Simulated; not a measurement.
# C2H (doublet): from Hartree-Fock to the top rungs at distance C1–H3 = 1.468 Å, 6-31G, part 2 of 2

Gaussian basis; 6-31G, core rule «outside noble gas», up to 2 orbitals frozen. Earlier steps stand in the parts before.

**12. CASSCF and MRCISD+Q, 9 electrons in 9 orbitals**

in.yaml reads:

```yaml
crystal:
  periodic: [false, false, false]
  atoms:
    - {symbol: C, position_ang: [0.000000, 0.000000, 0.089261]}
    - {symbol: C, position_ang: [0.000000, 0.000000, 1.289477]}
    - {symbol: H, position_ang: [0.000000, 0.000000, -1.378739]}
basis:
  gaussian: {orbitals: 6-31G}
magnetization: {spin_polarized: false, initial_magnetization: 1}
correlation: {method: fic_mrcisd_q, electrons: outside_noble_gas, active_space: {window: {electrons: 9, orbitals: 9}, shells: [{species: C, l: s, shell: 2}, {species: C, l: p, shell: 2}, {species: H, l: s, shell: 1}]}}
```

The run is started by

```console
$ dft run in.yaml --threads 1 --pin off --events-out ev --progress --plain --max-ram 2393MiB
```

Output, cut to the lines that bear on the results:

```text
Functional definition: HF
  name "HF"
  cite "Fock, Z. Phys. 61, 126 (1930) doi:10.1007/BF01340294"
  parent pbe
[...]
446 factors; integrals over basis functions are off by at most 1.5e-7 eV
[...]
mean field -2069.04395077 eV, -76.0359627426 hartree, gradient 1.1e-6 eV, S^2 0.750000; 6 other end points of the search recorded, 0 dependent functions left out
reference -2069.04395077 eV, -76.0359627426 hartree; 7, 6 occupied and 13, 14 virtual orbitals, 446 factors
state -2073.49643801 eV, -76.1995886306 hartree
contracted CI cycle   1: correlation 0.00000000 eV, 0.0000000000 hartree, residual 8.42e0 eV
contracted CI cycle   2: correlation -1.15896336 eV, -0.0425911178 hartree, residual 1.66e0 eV
contracted CI cycle   3: correlation -1.20094716 eV, -0.0441339942 hartree, residual 3.45e-1 eV
contracted CI cycle   4: correlation -1.20285346 eV, -0.0442040493 hartree, residual 7.80e-2 eV
contracted CI cycle   5: correlation -1.20293646 eV, -0.0442070995 hartree, residual 1.76e-2 eV
contracted CI cycle   6: correlation -1.20294087 eV, -0.0442072617 hartree, residual 3.79e-3 eV
contracted CI cycle   7: correlation -1.20294107 eV, -0.0442072690 hartree, residual 8.22e-4 eV
state -2073.49643801 eV, -76.1995886306 hartree; corrected -2074.72636263 eV, -76.2447875265 hartree
Total energy: -2074.72636263 eV, -76.2447875265 hartree
Checks for a lower state left out: starts, orbital_swaps
```

It took 3.2 s on 1 thread of Arm Neoverse V2, shared host; peak memory 0.32 GiB.

From the report: 4,076 determinants; active occupations 1.98, 1.93, 1.91, 1.91, 1.00, 0.09, 0.09, 0.07, 0.01.

**13. CASSCF and MRCISD+Q(relaxed), 9 electrons in 9 orbitals**

in.yaml reads:

```yaml
crystal:
  periodic: [false, false, false]
  atoms:
    - {symbol: C, position_ang: [0.000000, 0.000000, 0.089261]}
    - {symbol: C, position_ang: [0.000000, 0.000000, 1.289477]}
    - {symbol: H, position_ang: [0.000000, 0.000000, -1.378739]}
basis:
  gaussian: {orbitals: 6-31G}
magnetization: {spin_polarized: false, initial_magnetization: 1}
correlation: {method: fic_mrcisd_q_relaxed, electrons: outside_noble_gas, active_space: {window: {electrons: 9, orbitals: 9}, shells: [{species: C, l: s, shell: 2}, {species: C, l: p, shell: 2}, {species: H, l: s, shell: 1}]}}
```

Launched as before.

Output, cut to the lines that bear on the results:

```text
Functional definition: HF
  name "HF"
  cite "Fock, Z. Phys. 61, 126 (1930) doi:10.1007/BF01340294"
  parent pbe
[...]
446 factors; integrals over basis functions are off by at most 1.5e-7 eV
[...]
mean field -2069.04395077 eV, -76.0359627426 hartree, gradient 1.1e-6 eV, S^2 0.750000; 6 other end points of the search recorded, 0 dependent functions left out
reference -2069.04395077 eV, -76.0359627426 hartree; 7, 6 occupied and 13, 14 virtual orbitals, 446 factors
state -2073.49643801 eV, -76.1995886306 hartree
contracted CI cycle   1: correlation -0.00000000 eV, -0.0000000000 hartree, residual 8.42e0 eV
contracted CI cycle   2: correlation -1.15896336 eV, -0.0425911178 hartree, residual 1.83e0 eV
contracted CI cycle   3: correlation -1.20601778 eV, -0.0443203360 hartree, residual 6.65e-1 eV
contracted CI cycle   4: correlation -1.21176790 eV, -0.0445316489 hartree, residual 3.08e-1 eV
contracted CI cycle   5: correlation -1.21296844 eV, -0.0445757681 hartree, residual 1.26e-1 eV
contracted CI cycle   6: correlation -1.21319745 eV, -0.0445841838 hartree, residual 5.42e-2 eV
contracted CI cycle   7: correlation -1.21324145 eV, -0.0445858011 hartree, residual 3.18e-2 eV
contracted CI cycle   8: correlation -1.21325743 eV, -0.0445863882 hartree, residual 1.78e-2 eV
contracted CI cycle   9: correlation -1.21326281 eV, -0.0445865860 hartree, residual 9.86e-3 eV
contracted CI cycle  10: correlation -1.21326437 eV, -0.0445866431 hartree, residual 4.80e-3 eV
contracted CI cycle  11: correlation -1.21326468 eV, -0.0445866545 hartree, residual 2.59e-3 eV
contracted CI cycle  12: correlation -1.21326478 eV, -0.0445866584 hartree, residual 1.15e-3 eV
state -2073.49643801 eV, -76.1995886306 hartree; corrected -2074.73746939 eV, -76.2451956925 hartree
Total energy: -2074.73746939 eV, -76.2451956925 hartree
Checks for a lower state left out: starts, orbital_swaps
```

Run time: 4.2 s. Hardware: 1 thread of Arm Neoverse V2, shared host; peak memory 0.32 GiB.

From the report: 4,076 determinants; active occupations 1.98, 1.93, 1.91, 1.91, 1.00, 0.09, 0.09, 0.07, 0.01.

**14. CASSCF and NEVPT2, 9 electrons in 9 orbitals**

in.yaml reads:

```yaml
crystal:
  periodic: [false, false, false]
  atoms:
    - {symbol: C, position_ang: [0.000000, 0.000000, 0.089261]}
    - {symbol: C, position_ang: [0.000000, 0.000000, 1.289477]}
    - {symbol: H, position_ang: [0.000000, 0.000000, -1.378739]}
basis:
  gaussian: {orbitals: 6-31G}
magnetization: {spin_polarized: false, initial_magnetization: 1}
correlation: {method: sc_nevpt2, electrons: outside_noble_gas, active_space: {window: {electrons: 9, orbitals: 9}, shells: [{species: C, l: s, shell: 2}, {species: C, l: p, shell: 2}, {species: H, l: s, shell: 1}]}}
```

The command is unchanged.

Output:

```text
Functional definition: HF
  name "HF"
  cite "Fock, Z. Phys. 61, 126 (1930) doi:10.1007/BF01340294"
  parent pbe
  exchange = exact_x
  correlation = 0
446 factors; integrals over basis functions are off by at most 1.5e-7 eV
mean field evaluation 1: about -2067.2346 eV, gradient 1.2e1 eV
mean field evaluation 2: about -2067.2444 eV, gradient 1.2e1 eV
mean field evaluation 4: about -2068.9975 eV, gradient 3.5e0 eV
mean field evaluation 8: about -2069.0439 eV, gradient 5.3e-2 eV
mean field evaluation 16: about -2068.6410 eV, gradient 5.8e-2 eV
mean field -2069.04395077 eV, -76.0359627426 hartree, gradient 1.1e-6 eV, S^2 0.750000; 6 other end points of the search recorded, 0 dependent functions left out
reference -2069.04395077 eV, -76.0359627426 hartree; 7, 6 occupied and 13, 14 virtual orbitals, 446 factors
state -2073.49643801 eV, -76.1995886306 hartree
state -2073.49643801 eV, -76.1995886306 hartree; corrected -2074.41169330 eV, -76.2332236421 hartree
Total energy: -2074.41169330 eV, -76.2332236421 hartree
Checks for a lower state left out: starts, orbital_swaps
```

It took 2.1 s on 1 thread of Arm Neoverse V2, shared host.

From the report: 4,076 determinants; active occupations 1.98, 1.93, 1.91, 1.91, 1.00, 0.09, 0.09, 0.07, 0.01.

**15. Full CI**

in.yaml reads:

```yaml
crystal:
  periodic: [false, false, false]
  atoms:
    - {symbol: C, position_ang: [0.000000, 0.000000, 0.089261]}
    - {symbol: C, position_ang: [0.000000, 0.000000, 1.289477]}
    - {symbol: H, position_ang: [0.000000, 0.000000, -1.378739]}
basis:
  gaussian: {orbitals: 6-31G}
magnetization: {spin_polarized: false, initial_magnetization: 1}
correlation: {method: fci, electrons: outside_noble_gas}
```

Launched as before.

Output, cut to the lines that bear on the results:

```text
Functional definition: HF
  name "HF"
  cite "Fock, Z. Phys. 61, 126 (1930) doi:10.1007/BF01340294"
  parent pbe
[...]
446 factors; integrals over basis functions are off by at most 1.5e-7 eV
[...]
mean field -2069.04395077 eV, -76.0359627426 hartree, gradient 1.1e-6 eV, S^2 0.750000; 6 other end points of the search recorded, 0 dependent functions left out
determinant -2069.04395077 eV, -76.0359627426 hartree, with singles and doubles -2074.51356156 eV, -76.2369672316 hartree
determinant -2068.64097890 eV, -76.0211537992 hartree, with singles and doubles -2073.23203119 eV, -76.1898718589 hartree
unrestricted determinant -2069.67555133 eV, -76.0591736348 hartree, S^2 1.3372
2 core orbitals not correlated: weight in the atoms' cores, before any rotation towards them, 1.000 or more for the frozen orbitals, at most 0.000 for the correlated occupied ones
reference -2069.04395077 eV, -76.0359627426 hartree; 5, 4 occupied and 13, 14 virtual orbitals, 446 factors
state -2074.73983932 eV, -76.2452827859 hartree
Total energy: -2074.73983932 eV, -76.2452827859 hartree
```

It took 65 s on 1 thread of Arm Neoverse V2, shared host; peak memory 0.76 GiB.

From the report: 6,551,776 determinants, symmetry A1.

**16. How many determinants matter**

Natural occupations of the FCI state about the gap (report; correlated orbitals 1 to 10): 1.975, 1.929, 1.896, 1.896, 0.999, 0.094, 0.094, 0.067, 0.015, 0.008. The count of effectively unpaired electrons, Σ n²(2 − n)², is 1.18; a single determinant of this spin has 1.

**17. Misses and costs**

The yardstick is full CI for this spin, exact in this basis with these frozen cores. Rows without a time come out of other runs: HF, MP2 and CCSD of CCSD(T), CCSDT of CCSDT(Q), CASSCF and MRCISD of the multireference runs.

Differences are taken before rounding.

| method | energy from the lowest RHF (kcal/mol) | from FCI (kcal/mol) | time |
| --- | --- | --- | --- |
| RHF | 0.00 | +131.35 |  |
| UHF | -14.57 | +116.79 |  |
| RMP2 | -111.79 | +19.57 |  |
| UMP2 | -96.20 | +35.15 |  |
| CISD | -115.09 | +16.27 | 0.45 s |
| RCCSD | -126.24 | +5.11 |  |
| UCCSD | -125.78 | +5.58 |  |
| RCCSD(T) | -130.51 | +0.84 | 0.54 s |
| UCCSD(T) | -129.55 | +1.81 | 0.75 s |
| BCCD(T) | -130.41 | +0.95 | 0.66 s |
| RCCSDT | -130.71 | +0.64 |  |
| UCCSDT | -130.60 | +0.75 |  |
| RCCSDT(Q) | -131.37 | -0.02 | 3.2 s |
| UCCSDT(Q) | -131.19 | +0.16 | 3.2 s |
| RCCSDTQ | -131.27 | +0.08 | 30 s |
| CASSCF pair | -20.09 | +111.26 |  |
| NEVPT2 pair | -113.74 | +17.62 | 0.27 s |
| MRCISD pair | -119.37 | +11.98 |  |
| MRCISD+Q pair | -130.20 | +1.16 | 0.69 s |
| CASSCF valence | -102.68 | +28.67 |  |
| NEVPT2 valence | -123.79 | +7.57 | 2.1 s |
| MRCISD valence | -130.42 | +0.93 |  |
| MRCISD+Q valence | -131.04 | +0.31 | 3.2 s |
| MRCISD+Q(relaxed) valence | -131.30 | +0.05 | 4.2 s |
| FCI | -131.35 | 0 | 65 s |

Among the levels timed on like hardware and quicker than the yardstick, those that no quicker one beats, quickest first: NEVPT2 pair (0.27 s, +17.62 kcal/mol); CISD (0.45 s, +16.27 kcal/mol); RCCSD(T) (0.54 s, +0.84 kcal/mol); UCCSDT(Q) (3.2 s, +0.16 kcal/mol); RCCSDT(Q) (3.2 s, -0.02 kcal/mol).

**18. Outcome**

This closing draws on all 2 parts.

| quantity | value |
| --- | --- |
| FCI below the RHF energy | -5.6961 eV |
| RMP2 from FCI | +19.57 kcal/mol |
| UMP2 from FCI | +35.15 kcal/mol |
| RCCSD from FCI | +5.11 kcal/mol |
| RCCSD(T) from FCI | +0.84 kcal/mol |
| UCCSD(T) from FCI | +1.81 kcal/mol |
| RCCSDT(Q) from FCI | -0.02 kcal/mol |
| UCCSDT(Q) from FCI | +0.16 kcal/mol |
| NEVPT2 pair from FCI | +17.62 kcal/mol |
| MRCISD+Q pair from FCI | +1.16 kcal/mol |
| NEVPT2 valence from FCI | +7.57 kcal/mol |
| levels within 1 kcal/mol (43 meV) | RCCSD(T), BCCD(T), RCCSDT, UCCSDT, RCCSDT(Q), UCCSDT(Q), RCCSDTQ, MRCISD valence, MRCISD+Q valence, MRCISD+Q(relaxed) valence |
| T1 diagnostic | 0.033 |
| effectively unpaired electrons | 1.18 |

In words: RCCSD(T) lands +0.84 kcal/mol from the yardstick (0.6 % of the correlation energy). CCSD(T) misses by +0.84 kcal/mol on the restricted determinant and by +1.81 kcal/mol on the unrestricted one; the two need not hold the same state or core. One determinant dominates. Of the multireference levels listed MRCISD+Q(relaxed) valence comes nearest in total energy (+0.05 kcal/mol), which doesn't show that its space is the better one. These misses are within one basis, not against nature; the frozen cores of restricted and unrestricted runs differ, which can shift their rows.

For cost: RCCSDT(Q) gets within 0.02 kcal/mol in 3.2 s, where FCI took 65 s; the quickest level in the cost chart, NEVPT2 pair, takes 0.27 s and misses by 17.62 kcal/mol.
